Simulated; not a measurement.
# CH2B (doublet): PBE, BLYP, r2SCAN, B97M-V, PBE0, B3LYP, wB97M-V, B2PLYP over vertical spin and charge gaps, def2-QZVPP, part 2 of 3

Gaussian basis; def2-QZVPP, all electrons in the functionals, frozen cores in the correlation of double hybrids and RPA.

### Step 15. B97M-V, charge 0, quartet

The input, in.yaml:

```yaml
crystal:
  periodic: [false, false, false]
  atoms:
    - {symbol: B, position_ang: [0.000000, 0.000000, 0.649311]}
    - {symbol: C, position_ang: [0.000000, 0.000000, -0.700735]}
    - {symbol: H, position_ang: [0.000000, 0.000000, 1.821771]}
    - {symbol: H, position_ang: [0.000000, 0.000000, -1.770347]}
basis:
  gaussian: {orbitals: "def2-QZVPP.json"}
magnetization: {spin_polarized: true, initial_magnetization: 3}
hamiltonian: {xc: {name: B97M-V}}
```

Started as:

```console
$ dft run in.yaml --threads 1 --pin off --events-out ev --progress --plain --max-ram 2393MiB
```

Standard output, shortened:

```text
Functional definition: B97M-V
  name "B97M-V"
  cite "Mardirossian & Head-Gordon, J. Chem. Phys. 142, 074111 (2015) doi:10.1063/1.4907719"
  cite "Becke, J. Chem. Phys. 107, 8554 (1997) doi:10.1063/1.475007"
  cite "Vydrov & Van Voorhis, J. Chem. Phys. 133, 244103 (2010) doi:10.1063/1.3521275"
  # Of w^i u^j: cxij and so on, Table III.
[...]
  gx(w, u) = cx00 + cx01*u + cx02*u^2 + (cx10 + cx11*u)*w
[...]
  gos(w, u) = cos00 + cos01*u + cos03*u^3 + cos10*w + cos32*w^3*u^2
[...]
      + integral(e_c_pw_mod_opposite_spin*gos(b97_w_opposite, b97_u_opposite)) + vv10(b, c)
492 factors; their error is unknown
[...]
mean field -1738.65480569 eV, -63.8943856065 hartree, gradient 7.0e-5 eV, S^2 3.764466; 4 other end points of the search recorded, 0 dependent functions left out
reference -1738.65486891 eV, -63.8943879299 hartree; 8, 5 occupied and 166, 169 virtual orbitals, 492 factors
Total energy: -1738.65486891 eV, -63.8943879299 hartree
```

Run time: 23 s. Hardware: 1 thread of Arm Neoverse V1, shared host; peak memory 0.29 GiB.

From the report: ⟨S²⟩ of the determinant 3.764 (pure quartet: 3.75).

From charge 0, doublet: +103.1 kcal/mol.

### Step 16. B97M-V, charge 1, singlet

Changes to in.yaml since step 15:

```diff
@@ -9,3 +9,4 @@
   gaussian: {orbitals: "def2-QZVPP.json"}
-magnetization: {spin_polarized: true, initial_magnetization: 3}
+total_charge: 1
+magnetization: {spin_polarized: true, initial_magnetization: 0}
 hamiltonian: {xc: {name: B97M-V}}
```

Same command.

Standard output, shortened:

```text
Functional definition: B97M-V
  name "B97M-V"
  cite "Mardirossian & Head-Gordon, J. Chem. Phys. 142, 074111 (2015) doi:10.1063/1.4907719"
  cite "Becke, J. Chem. Phys. 107, 8554 (1997) doi:10.1063/1.475007"
  cite "Vydrov & Van Voorhis, J. Chem. Phys. 133, 244103 (2010) doi:10.1063/1.3521275"
  # Of w^i u^j: cxij and so on, Table III.
[...]
  gx(w, u) = cx00 + cx01*u + cx02*u^2 + (cx10 + cx11*u)*w
[...]
  gos(w, u) = cos00 + cos01*u + cos03*u^3 + cos10*w + cos32*w^3*u^2
[...]
      + integral(e_c_pw_mod_opposite_spin*gos(b97_w_opposite, b97_u_opposite)) + vv10(b, c)
492 factors; their error is unknown
[...]
mean field -1733.15336990 eV, -63.6922115702 hartree, gradient 6.2e-6 eV, S^2 1.004358; 4 other end points of the search recorded, 0 dependent functions left out
reference -1733.15341954 eV, -63.6922133947 hartree; 6, 6 occupied and 168, 168 virtual orbitals, 492 factors
Total energy: -1733.15341954 eV, -63.6922133947 hartree
```

It took 28 s on 1 thread of Arm Neoverse V1, shared host; peak memory 0.29 GiB.

From the report: ⟨S²⟩ of the determinant 1.004 (pure singlet: 0.00). The determinant is far from a pure spin state, so its energy mixes those of several spin states (harmless only where they are near-degenerate, as at dissociation).

From charge 0, doublet: +230.0 kcal/mol.

### Step 17. B97M-V, charge 1, triplet

Changes to in.yaml since step 16:

```diff
@@ -10,3 +10,3 @@
 total_charge: 1
-magnetization: {spin_polarized: true, initial_magnetization: 0}
+magnetization: {spin_polarized: true, initial_magnetization: 2}
 hamiltonian: {xc: {name: B97M-V}}
```

Launched as before.

Standard output, shortened:

```text
Functional definition: B97M-V
  name "B97M-V"
  cite "Mardirossian & Head-Gordon, J. Chem. Phys. 142, 074111 (2015) doi:10.1063/1.4907719"
  cite "Becke, J. Chem. Phys. 107, 8554 (1997) doi:10.1063/1.475007"
  cite "Vydrov & Van Voorhis, J. Chem. Phys. 133, 244103 (2010) doi:10.1063/1.3521275"
  # Of w^i u^j: cxij and so on, Table III.
[...]
  gx(w, u) = cx00 + cx01*u + cx02*u^2 + (cx10 + cx11*u)*w
[...]
  gos(w, u) = cos00 + cos01*u + cos03*u^3 + cos10*w + cos32*w^3*u^2
[...]
      + integral(e_c_pw_mod_opposite_spin*gos(b97_w_opposite, b97_u_opposite)) + vv10(b, c)
492 factors; their error is unknown
[...]
mean field -1733.57529155 eV, -63.7077169050 hartree, gradient 2.9e-5 eV, S^2 2.008800; 0 other end points of the search recorded, 0 dependent functions left out
reference -1733.57534235 eV, -63.7077187718 hartree; 7, 5 occupied and 167, 169 virtual orbitals, 492 factors
Total energy: -1733.57534235 eV, -63.7077187718 hartree
```

Run time: 8.5 s. Hardware: 1 thread of Arm Neoverse V1, shared host; peak memory 0.27 GiB.

From the report: ⟨S²⟩ of the determinant 2.009 (pure triplet: 2.00).

From charge 0, doublet: +220.3 kcal/mol.

### Step 18. PBE0, charge 0, doublet

Changes to in.yaml since step 17:

```diff
@@ -9,4 +9,4 @@
   gaussian: {orbitals: "def2-QZVPP.json"}
-total_charge: 1
-magnetization: {spin_polarized: true, initial_magnetization: 2}
-hamiltonian: {xc: {name: B97M-V}}
+magnetization: {spin_polarized: true, initial_magnetization: 1}
+hamiltonian: {xc: {name: PBE0}}
+output: {orbitals: {seedname: orbitals}}
```

The command is unchanged.

Standard output, shortened:

```text
Functional definition: PBE0
  name "PBE0"
  cite "Adamo & Barone, J. Chem. Phys. 110, 6158 (1999) doi:10.1063/1.478522"
  cite "Perdew, Burke & Ernzerhof, Phys. Rev. Lett. 77, 3865 (1996) doi:10.1103/PhysRevLett.77.3865"
  parent pbe
[...]
492 factors; their error is unknown
[...]
mean field -1740.28382444 eV, -63.9542509415 hartree, gradient 1.6e-5 eV, S^2 0.753878; 0 other end points of the search recorded, 0 dependent functions left out
reference -1740.28385415 eV, -63.9542520332 hartree; 7, 6 occupied and 167, 168 virtual orbitals, 492 factors
Total energy: -1740.28385415 eV, -63.9542520332 hartree
```

It took 3.6 s on 1 thread of Arm Neoverse V1, shared host.

From the report: ⟨S²⟩ of the determinant 0.754 (pure doublet: 0.75).

### Step 19. PBE0, charge 0, quartet

Changes to in.yaml since step 18:

```diff
@@ -9,3 +9,3 @@
   gaussian: {orbitals: "def2-QZVPP.json"}
-magnetization: {spin_polarized: true, initial_magnetization: 1}
+magnetization: {spin_polarized: true, initial_magnetization: 3}
 hamiltonian: {xc: {name: PBE0}}
```

Same command.

Standard output, shortened:

```text
Functional definition: PBE0
  name "PBE0"
  cite "Adamo & Barone, J. Chem. Phys. 110, 6158 (1999) doi:10.1063/1.478522"
  cite "Perdew, Burke & Ernzerhof, Phys. Rev. Lett. 77, 3865 (1996) doi:10.1103/PhysRevLett.77.3865"
  parent pbe
[...]
492 factors; their error is unknown
[...]
mean field -1736.00579420 eV, -63.7970362298 hartree, gradient 2.1e-5 eV, S^2 3.763398; 0 other end points of the search recorded, 0 dependent functions left out
reference -1736.00582828 eV, -63.7970374821 hartree; 8, 5 occupied and 166, 169 virtual orbitals, 492 factors
Total energy: -1736.00582828 eV, -63.7970374821 hartree
```

Wall time 3 s (1 thread of Arm Neoverse V1, shared host).

From the report: ⟨S²⟩ of the determinant 3.763 (pure quartet: 3.75).

From charge 0, doublet: +98.7 kcal/mol.

### Step 20. PBE0, charge 1, singlet

Changes to in.yaml since step 19:

```diff
@@ -9,3 +9,4 @@
   gaussian: {orbitals: "def2-QZVPP.json"}
-magnetization: {spin_polarized: true, initial_magnetization: 3}
+total_charge: 1
+magnetization: {spin_polarized: true, initial_magnetization: 0}
 hamiltonian: {xc: {name: PBE0}}
```

Launched as before.

Standard output, shortened:

```text
Functional definition: PBE0
  name "PBE0"
  cite "Adamo & Barone, J. Chem. Phys. 110, 6158 (1999) doi:10.1063/1.478522"
  cite "Perdew, Burke & Ernzerhof, Phys. Rev. Lett. 77, 3865 (1996) doi:10.1103/PhysRevLett.77.3865"
  parent pbe
[...]
492 factors; their error is unknown
[...]
mean field -1730.41555189 eV, -63.5915986141 hartree, gradient 1.2e-5 eV, S^2 1.004930; 4 other end points of the search recorded, 0 dependent functions left out
reference -1730.41557802 eV, -63.5915995745 hartree; 6, 6 occupied and 168, 168 virtual orbitals, 492 factors
Total energy: -1730.41557802 eV, -63.5915995745 hartree
```

Run time: 8 s. Hardware: 1 thread of Arm Neoverse V1, shared host.

From the report: ⟨S²⟩ of the determinant 1.005 (pure singlet: 0.00). The determinant is far from a pure spin state, so its energy mixes those of several spin states (harmless only where they are near-degenerate, as at dissociation).

From charge 0, doublet: +227.6 kcal/mol.

### Step 21. PBE0, charge 1, triplet

Changes to in.yaml since step 20:

```diff
@@ -10,3 +10,3 @@
 total_charge: 1
-magnetization: {spin_polarized: true, initial_magnetization: 0}
+magnetization: {spin_polarized: true, initial_magnetization: 2}
 hamiltonian: {xc: {name: PBE0}}
```

Same command.

Standard output, shortened:

```text
Functional definition: PBE0
  name "PBE0"
  cite "Adamo & Barone, J. Chem. Phys. 110, 6158 (1999) doi:10.1063/1.478522"
  cite "Perdew, Burke & Ernzerhof, Phys. Rev. Lett. 77, 3865 (1996) doi:10.1103/PhysRevLett.77.3865"
  parent pbe
[...]
492 factors; their error is unknown
[...]
mean field -1730.80118295 eV, -63.6057702943 hartree, gradient 1.8e-5 eV, S^2 2.006532; 0 other end points of the search recorded, 0 dependent functions left out
reference -1730.80121025 eV, -63.6057712973 hartree; 7, 5 occupied and 167, 169 virtual orbitals, 492 factors
Total energy: -1730.80121025 eV, -63.6057712973 hartree
```

Run time: 2.7 s. Hardware: 1 thread of Arm Neoverse V1, shared host.

From the report: ⟨S²⟩ of the determinant 2.007 (pure triplet: 2.00).

From charge 0, doublet: +218.7 kcal/mol.

### Step 22. B3LYP, charge 0, doublet

Changes to in.yaml since step 21:

```diff
@@ -9,5 +9,3 @@
   gaussian: {orbitals: "def2-QZVPP.json"}
-total_charge: 1
-magnetization: {spin_polarized: true, initial_magnetization: 2}
-hamiltonian: {xc: {name: PBE0}}
-output: {orbitals: {seedname: orbitals}}
+magnetization: {spin_polarized: true, initial_magnetization: 1}
+hamiltonian: {xc: {name: B3LYP}}
```

Same command.

Standard output, shortened:

```text
Functional definition: B3LYP
  name "B3LYP"
  cite "Stephens, Devlin, Chabalowski & Frisch, J. Phys. Chem. 98, 11623 (1994) doi:10.1021/j100096a001"
  cite "Becke, Phys. Rev. A 38, 3098 (1988) doi:10.1103/PhysRevA.38.3098"
  cite "Lee, Yang & Parr, Phys. Rev. B 37, 785 (1988) doi:10.1103/PhysRevB.37.785"
  cite "Vosko, Wilk & Nusair, Can. J. Phys. 58, 1200 (1980) doi:10.1139/p80-159"
[...]
492 factors; their error is unknown
[...]
mean field -1743.03921262 eV, -64.0555095895 hartree, gradient 1.7e-5 eV, S^2 0.752932; 0 other end points of the search recorded, 0 dependent functions left out
reference -1743.03942226 eV, -64.0555172936 hartree; 7, 6 occupied and 167, 168 virtual orbitals, 492 factors
Total energy: -1743.03942226 eV, -64.0555172936 hartree
```

Wall time 3.6 s (1 thread of Arm Neoverse V1, shared host).

From the report: ⟨S²⟩ of the determinant 0.753 (pure doublet: 0.75).

### Step 23. B3LYP, charge 0, quartet

Changes to in.yaml since step 22:

```diff
@@ -9,3 +9,3 @@
   gaussian: {orbitals: "def2-QZVPP.json"}
-magnetization: {spin_polarized: true, initial_magnetization: 1}
+magnetization: {spin_polarized: true, initial_magnetization: 3}
 hamiltonian: {xc: {name: B3LYP}}
```

Same command.

Standard output, shortened:

```text
Functional definition: B3LYP
  name "B3LYP"
  cite "Stephens, Devlin, Chabalowski & Frisch, J. Phys. Chem. 98, 11623 (1994) doi:10.1021/j100096a001"
  cite "Becke, Phys. Rev. A 38, 3098 (1988) doi:10.1103/PhysRevA.38.3098"
  cite "Lee, Yang & Parr, Phys. Rev. B 37, 785 (1988) doi:10.1103/PhysRevB.37.785"
  cite "Vosko, Wilk & Nusair, Can. J. Phys. 58, 1200 (1980) doi:10.1139/p80-159"
[...]
492 factors; their error is unknown
[...]
mean field -1738.55716031 eV, -63.8907972050 hartree, gradient 6.7e-5 eV, S^2 3.759667; 1 other end points of the search recorded, 0 dependent functions left out
reference -1738.55737510 eV, -63.8908050984 hartree; 8, 5 occupied and 166, 169 virtual orbitals, 492 factors
Total energy: -1738.55737510 eV, -63.8908050984 hartree
```

Run time: 4.5 s. Hardware: 1 thread of Arm Neoverse V1, shared host.

From the report: ⟨S²⟩ of the determinant 3.760 (pure quartet: 3.75).

From charge 0, doublet: +103.4 kcal/mol.

### Step 24. B3LYP, charge 1, singlet

Changes to in.yaml since step 23:

```diff
@@ -9,3 +9,4 @@
   gaussian: {orbitals: "def2-QZVPP.json"}
-magnetization: {spin_polarized: true, initial_magnetization: 3}
+total_charge: 1
+magnetization: {spin_polarized: true, initial_magnetization: 0}
 hamiltonian: {xc: {name: B3LYP}}
```

Same command.

Standard output, shortened:

```text
Functional definition: B3LYP
  name "B3LYP"
  cite "Stephens, Devlin, Chabalowski & Frisch, J. Phys. Chem. 98, 11623 (1994) doi:10.1021/j100096a001"
  cite "Becke, Phys. Rev. A 38, 3098 (1988) doi:10.1103/PhysRevA.38.3098"
  cite "Lee, Yang & Parr, Phys. Rev. B 37, 785 (1988) doi:10.1103/PhysRevB.37.785"
  cite "Vosko, Wilk & Nusair, Can. J. Phys. 58, 1200 (1980) doi:10.1139/p80-159"
[...]
492 factors; their error is unknown
[...]
mean field -1733.09780334 eV, -63.6901695369 hartree, gradient 6.6e-6 eV, S^2 1.003558; 5 other end points of the search recorded, 0 dependent functions left out
reference -1733.09799326 eV, -63.6901765163 hartree; 6, 6 occupied and 168, 168 virtual orbitals, 492 factors
Total energy: -1733.09799326 eV, -63.6901765163 hartree
```

Wall time 12 s (1 thread of Arm Neoverse V1, shared host).

From the report: ⟨S²⟩ of the determinant 1.004 (pure singlet: 0.00). The determinant is far from a pure spin state, so its energy mixes those of several spin states (harmless only where they are near-degenerate, as at dissociation).

From charge 0, doublet: +229.3 kcal/mol.

### Step 25. B3LYP, charge 1, triplet

Changes to in.yaml since step 24:

```diff
@@ -10,3 +10,3 @@
 total_charge: 1
-magnetization: {spin_polarized: true, initial_magnetization: 0}
+magnetization: {spin_polarized: true, initial_magnetization: 2}
 hamiltonian: {xc: {name: B3LYP}}
```

The command is unchanged.

Standard output, shortened:

```text
Functional definition: B3LYP
  name "B3LYP"
  cite "Stephens, Devlin, Chabalowski & Frisch, J. Phys. Chem. 98, 11623 (1994) doi:10.1021/j100096a001"
  cite "Becke, Phys. Rev. A 38, 3098 (1988) doi:10.1103/PhysRevA.38.3098"
  cite "Lee, Yang & Parr, Phys. Rev. B 37, 785 (1988) doi:10.1103/PhysRevB.37.785"
  cite "Vosko, Wilk & Nusair, Can. J. Phys. 58, 1200 (1980) doi:10.1139/p80-159"
[...]
492 factors; their error is unknown
[...]
mean field -1733.41856610 eV, -63.7019573509 hartree, gradient 1.7e-5 eV, S^2 2.004758; 0 other end points of the search recorded, 0 dependent functions left out
reference -1733.41875680 eV, -63.7019643591 hartree; 7, 5 occupied and 167, 169 virtual orbitals, 492 factors
Total energy: -1733.41875680 eV, -63.7019643591 hartree
```

It took 3.5 s on 1 thread of Arm Neoverse V1, shared host.

From the report: ⟨S²⟩ of the determinant 2.005 (pure triplet: 2.00).

From charge 0, doublet: +221.9 kcal/mol.

### Step 26. wB97M-V, charge 0, doublet

Changes to in.yaml since step 25:

```diff
@@ -9,4 +9,4 @@
   gaussian: {orbitals: "def2-QZVPP.json"}
-total_charge: 1
-magnetization: {spin_polarized: true, initial_magnetization: 2}
-hamiltonian: {xc: {name: B3LYP}}
+magnetization: {spin_polarized: true, initial_magnetization: 1}
+hamiltonian: {xc: {name: wB97M-V}}
+output: {orbitals: {seedname: orbitals}}
```

The command is unchanged.

Standard output, shortened:

```text
Functional definition: wB97M-V
  name "wB97M-V"
  cite "Mardirossian & Head-Gordon, J. Chem. Phys. 144, 214110 (2016) doi:10.1063/1.4952647"
  cite "Becke, J. Chem. Phys. 107, 8554 (1997) doi:10.1063/1.475007"
  cite "Vydrov & Van Voorhis, J. Chem. Phys. 133, 244103 (2010) doi:10.1063/1.3521275"
  # Of w^i u^j: cxij and so on, Table III.
[...]
  gx(w, u) = 1 - cx + cx01*u + cx10*w
[...]
      + integral(e_c_pw_mod_opposite_spin*gos(b97_w_opposite, b97_u_opposite)) + vv10(b, c)
492 factors; their error is unknown
153 factors; integrals over basis functions are off by at most 2.3e-5 eV
[...]
mean field -1741.80511218 eV, -64.0101572348 hartree, gradient 5.1e-5 eV, S^2 0.752804; 0 other end points of the search recorded, 0 dependent functions left out
reference -1741.80515796 eV, -64.0101589172 hartree; 7, 6 occupied and 167, 168 virtual orbitals, 492 factors
Total energy: -1741.80515796 eV, -64.0101589172 hartree
```

Wall time 8.5 s (1 thread of Arm Neoverse V1, shared host); peak memory 0.31 GiB.

From the report: ⟨S²⟩ of the determinant 0.753 (pure doublet: 0.75).

### Step 27. wB97M-V, charge 0, quartet

Changes to in.yaml since step 26:

```diff
@@ -9,3 +9,3 @@
   gaussian: {orbitals: "def2-QZVPP.json"}
-magnetization: {spin_polarized: true, initial_magnetization: 1}
+magnetization: {spin_polarized: true, initial_magnetization: 3}
 hamiltonian: {xc: {name: wB97M-V}}
```

The command is unchanged.

Standard output, shortened:

```text
Functional definition: wB97M-V
  name "wB97M-V"
  cite "Mardirossian & Head-Gordon, J. Chem. Phys. 144, 214110 (2016) doi:10.1063/1.4952647"
  cite "Becke, J. Chem. Phys. 107, 8554 (1997) doi:10.1063/1.475007"
  cite "Vydrov & Van Voorhis, J. Chem. Phys. 133, 244103 (2010) doi:10.1063/1.3521275"
  # Of w^i u^j: cxij and so on, Table III.
[...]
  gx(w, u) = 1 - cx + cx01*u + cx10*w
[...]
      + integral(e_c_pw_mod_opposite_spin*gos(b97_w_opposite, b97_u_opposite)) + vv10(b, c)
492 factors; their error is unknown
153 factors; integrals over basis functions are off by at most 2.3e-5 eV
[...]
mean field -1737.32190606 eV, -63.8454024486 hartree, gradient 3.2e-5 eV, S^2 3.756769; 0 other end points of the search recorded, 0 dependent functions left out
reference -1737.32194923 eV, -63.8454040349 hartree; 8, 5 occupied and 166, 169 virtual orbitals, 492 factors
Total energy: -1737.32194923 eV, -63.8454040349 hartree
```

It took 9 s on 1 thread of Arm Neoverse V1, shared host; peak memory 0.3 GiB.

From the report: ⟨S²⟩ of the determinant 3.757 (pure quartet: 3.75).

From charge 0, doublet: +103.4 kcal/mol.

[end of part 2 of 3]
